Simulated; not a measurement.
# BHO (singlet): one geometry, many settings at scale of all distances = 1.316, part 2 of 2

Gaussian basis; the settings change from run to run.

### Step 6. CCSDT(Q)/6-31G

File in.yaml:

```yaml
crystal:
  periodic: [false, false, false]
  atoms:
    - {symbol: B, position_ang: [0.000000, 0.000000, 1.533744]}
    - {symbol: O, position_ang: [0.000000, 0.000000, -0.140301]}
    - {symbol: H, position_ang: [0.000000, 0.000000, -1.393443]}
basis:
  gaussian: {orbitals: 6-31G}
magnetization: {spin_polarized: true, initial_magnetization: 0}
hamiltonian: {xc: {name: B3LYP}}
correlation: {method: ccsdt_q, electrons: valence, diis_vectors: 4}
accuracy: high
```

On the command line:

```console
$ dft run in.yaml --threads 1 --pin off --events-out ev --progress --plain --max-ram 2393MiB
```

What it wrote:

```text
Functional definition: B3LYP
  name "B3LYP"
  cite "Stephens, Devlin, Chabalowski & Frisch, J. Phys. Chem. 98, 11623 (1994) doi:10.1021/j100096a001"
  cite "Becke, Phys. Rev. A 38, 3098 (1988) doi:10.1103/PhysRevA.38.3098"
  cite "Lee, Yang & Parr, Phys. Rev. B 37, 785 (1988) doi:10.1103/PhysRevB.37.785"
  cite "Vosko, Wilk & Nusair, Can. J. Phys. 58, 1200 (1980) doi:10.1139/p80-159"
  parameter a0 = 0.2
  parameter ax = 0.72
  parameter ac = 0.81
  exchange = (1 - a0 - ax)*slater_x + ax*b88_x + a0*exact_x
  correlation = (1 - ac)*vwn_rpa_c + ac*lyp_c
406 factors; integrals over basis functions are off by at most 3.4e-9 eV
mean field evaluation 1: about -2729.4257 eV, gradient 3.6e1 eV
mean field evaluation 2: about -2729.4222 eV, gradient 3.6e1 eV
mean field evaluation 4: about -2733.3628 eV, gradient 1.1e1 eV
mean field evaluation 8: about -2734.6593 eV, gradient 7.8e-2 eV
mean field evaluation 16: about -2734.6593 eV, gradient 5.1e-7 eV
mean field evaluation 32: about -2697.6135 eV, gradient 4.0e1 eV
mean field -2734.65931151 eV, -100.4968760795 hartree, gradient 6.8e-8 eV, S^2 0.000000; 0 other end points of the search recorded, 0 dependent functions left out
2 core orbitals not correlated: weight in the atoms' cores, before any rotation towards them, 1.000 or more for the frozen orbitals, at most 0.000 for the correlated occupied ones
reference -2718.78960685 eV, -99.9136751899 hartree; 5, 5 occupied and 13, 13 virtual orbitals, 406 factors
second order -5.93818997 eV of doubles, -0.39349829 eV of singles
cycle   1  -5.31007105 eV  change     1.0e0 eV  update   1.9e-1
cycle   2  -6.00790280 eV  change   -7.0e-1 eV  update   1.8e-1
cycle   3  -6.29731477 eV  change   -2.9e-1 eV  update   3.1e-2
cycle   4  -6.33794999 eV  change   -4.1e-2 eV  update   1.4e-2
cycle   5  -6.32802412 eV  change    9.9e-3 eV  update   7.5e-3
cycle   6  -6.33421579 eV  change   -6.2e-3 eV  update   3.6e-3
cycle   7  -6.32957157 eV  change    4.6e-3 eV  update   1.9e-3
cycle   8  -6.32832200 eV  change    1.2e-3 eV  update   9.4e-4
cycle   9  -6.32948152 eV  change   -1.2e-3 eV  update   4.1e-4
cycle  10  -6.32972014 eV  change   -2.4e-4 eV  update   2.1e-4
cycle  11  -6.32961096 eV  change    1.1e-4 eV  update   1.3e-4
cycle  12  -6.32995403 eV  change   -3.4e-4 eV  update   8.4e-5
cycle  13  -6.32992523 eV  change    2.9e-5 eV  update   3.2e-5
cycle  14  -6.32992915 eV  change   -3.9e-6 eV  update   1.9e-5
cycle  15  -6.32993775 eV  change   -8.6e-6 eV  update   9.4e-6
cycle  16  -6.32993664 eV  change    1.1e-6 eV  update   4.6e-6
cycle  17  -6.32992728 eV  change    9.4e-6 eV  update   3.0e-6
cycle  18  -6.32993127 eV  change   -4.0e-6 eV  update   1.7e-6
cycle  19  -6.32993156 eV  change   -2.9e-7 eV  update   7.8e-7
cycle  20  -6.32993127 eV  change    2.9e-7 eV  update   4.7e-7
cycle  21  -6.32993160 eV  change   -3.3e-7 eV  update   3.0e-7
cycle  22  -6.32993166 eV  change   -6.1e-8 eV  update   1.5e-7
cycle  23  -6.32993146 eV  change    1.9e-7 eV  update   9.4e-8
cycle  24  -6.32993178 eV  change   -3.1e-7 eV  update   6.7e-8
cycle  25  -6.32993162 eV  change    1.6e-7 eV  update   6.4e-8
cycle  26  -6.32993161 eV  change    6.1e-9 eV  update   1.6e-8
cycle  27  -6.32993161 eV  change    6.8e-9 eV  update   9.9e-9
cycle  28  -6.32993161 eV  change   -3.8e-9 eV  update   5.6e-9
cycle  29  -6.32993161 eV  change    3.5e-9 eV  update   2.6e-9
cycle  30  -6.32993160 eV  change    1.9e-9 eV  update   1.3e-9
cycle  31  -6.32993160 eV  change  -8.1e-10 eV  update  8.2e-10
perturbative correction -0.05547123 eV, -0.0020385301 hartree
Total energy: -2725.17500968 eV, -100.1483344159 hartree
```

Run time: 5.5 s. Hardware: 1 thread of Arm Neoverse V1, shared host.

From the report: ⟨S²⟩ of the determinant 0.000 (pure singlet: 0.00); correlation -6.3854 eV; T1 0.010; largest double amplitude 0.12. The orbitals are Kohn-Sham ones, so correlation energy and T1 don't compare with those on Hartree-Fock orbitals.

### Step 7. BCCD on RHF/cc-pVTZ

File in.yaml:

```yaml
crystal:
  periodic: [false, false, false]
  atoms:
    - {symbol: B, position_ang: [0.000000, 0.000000, 1.533744]}
    - {symbol: O, position_ang: [0.000000, 0.000000, -0.140301]}
    - {symbol: H, position_ang: [0.000000, 0.000000, -1.393443]}
basis:
  gaussian: {orbitals: cc-pVTZ}
magnetization: {spin_polarized: false}
hamiltonian: {pseudopotentials: {relativity: scalar}}
correlation: {method: bccd, electrons: valence}
accuracy: high
scf: {omitted_lower_state_checks: [cluster_reference]}
```

The command is unchanged.

What it wrote:

```text
Functional definition: HF
  name "HF"
  cite "Fock, Z. Phys. 61, 126 (1930) doi:10.1007/BF01340294"
  parent pbe
  exchange = exact_x
  correlation = 0
these checks for a lower state are left out or cut short: cluster_reference
1077 factors; integrals over basis functions are off by at most 3.3e-9 eV
mean field evaluation 1: about -2719.1165 eV, gradient 3.9e1 eV
mean field evaluation 2: about -2719.1186 eV, gradient 3.9e1 eV
mean field evaluation 4: about -2722.3584 eV, gradient 2.4e0 eV
mean field evaluation 8: about -2722.3968 eV, gradient 7.7e-4 eV
mean field -2722.39683419 eV, -100.0462383497 hartree, gradient 3.1e-8 eV, S^2 0.000000; 0 other end points of the search recorded, 0 dependent functions left out
2 core orbitals not correlated: weight in the atoms' cores, before any rotation towards them, 1.000 or more for the frozen orbitals, at most 0.000 for the correlated occupied ones
reference -2722.39683419 eV, -100.0462383497 hartree; 5, 5 occupied and 67, 67 virtual orbitals, 1077 factors
second order -9.22147434 eV of doubles, -0.00000000 eV of singles
cycle   1  -8.93922781 eV  change    2.8e-1 eV  update   1.3e-1
cycle   2  -9.31674137 eV  change   -3.8e-1 eV  update   6.2e-2
cycle   3  -9.50495679 eV  change   -1.9e-1 eV  update   3.5e-2
cycle   4  -9.48452994 eV  change    2.0e-2 eV  update   1.2e-2
cycle   5  -9.47029342 eV  change    1.4e-2 eV  update   4.6e-3
cycle   6  -9.46993228 eV  change    3.6e-4 eV  update   2.5e-3
cycle   7  -9.46809204 eV  change    1.8e-3 eV  update   1.0e-3
cycle   8  -9.46703277 eV  change    1.1e-3 eV  update   2.8e-4
cycle   9  -9.46704420 eV  change   -1.1e-5 eV  update   1.1e-4
cycle  10  -9.46708062 eV  change   -3.6e-5 eV  update   3.0e-5
cycle  11  -9.46706149 eV  change    1.9e-5 eV  update   1.3e-5
cycle  12  -9.46708299 eV  change   -2.2e-5 eV  update   5.6e-6
cycle  13  -9.46707916 eV  change    3.8e-6 eV  update   2.3e-6
cycle  14  -9.46707993 eV  change   -7.8e-7 eV  update   1.0e-6
cycle  15  -9.46708222 eV  change   -2.3e-6 eV  update   2.7e-7
cycle  16  -9.46708216 eV  change    6.5e-8 eV  update   1.2e-7
cycle  17  -9.46708226 eV  change   -1.0e-7 eV  update   5.2e-8
cycle  18  -9.46708182 eV  change    4.4e-7 eV  update   2.5e-7
cycle  19  -9.46708150 eV  change    3.2e-7 eV  update   1.1e-7
cycle  20  -9.46708141 eV  change    9.6e-8 eV  update   4.6e-8
cycle  21  -9.46708139 eV  change    1.7e-8 eV  update   1.2e-8
cycle  22  -9.46708139 eV  change    1.8e-9 eV  update   3.6e-9
cycle  23  -9.46708139 eV  change   -1.3e-9 eV  update   1.4e-9
cycle  24  -9.46708139 eV  change   -1.1e-9 eV  update  8.6e-10
cycle  25  -9.46708139 eV  change  -3.9e-10 eV  update  4.2e-10
Total energy: -2731.86391558 eV, -100.3941471737 hartree
Relativity: scalar
Checks for a lower state left out: cluster_reference
```

Wall time 3.3 s (1 thread of Arm Neoverse V1, shared host); peak memory 0.32 GiB.

From the report: correlation -9.4671 eV; largest double amplitude 0.10.

### Step 8. The runs in one table


```
                                              level         correlated  functions  energy (eV)  from FCI (meV)    time
                   HF/6-31G (beside a point charge)                            20   -2719.3739                  0.12 s
BCCD(T) on RHF/x2c-TZVPPall (beside a point charge)  outside noble gas         76   -2732.5897                     6 s
                                MRCISD+Q(6,7)/6-31G            valence         20   -2725.1979                     3 s
       MRCISD+Q(4,8)/6-31G (mean of several states)            valence         20   -2722.5906                   8.5 s
                 CCSDT(Q)/6-31G (on B3LYP orbitals)            valence         20   -2725.1750            24.7   5.5 s
               BCCD on RHF/cc-pVTZ (relativity set)            valence         74   -2731.8639                   3.3 s
```

### Step 9. Outcome

This closing draws on all 2 parts.

| quantity | value |
| --- | --- |
| runs | 6 |
| quickest | HF/6-31G (beside a point charge), 0.12 s |
| slowest | MRCISD+Q(4,8)/6-31G (mean of several states), 8.5 s |

**Reading.** Total energies in different bases, with other cores or another treatment of relativity can't be set against each other. MRCISD+Q(4,8)/6-31G (mean of several states) took 71 times as long as HF/6-31G (beside a point charge); the jobs differ in more than the method. Cores frozen from Kohn-Sham orbitals shift the total energy.
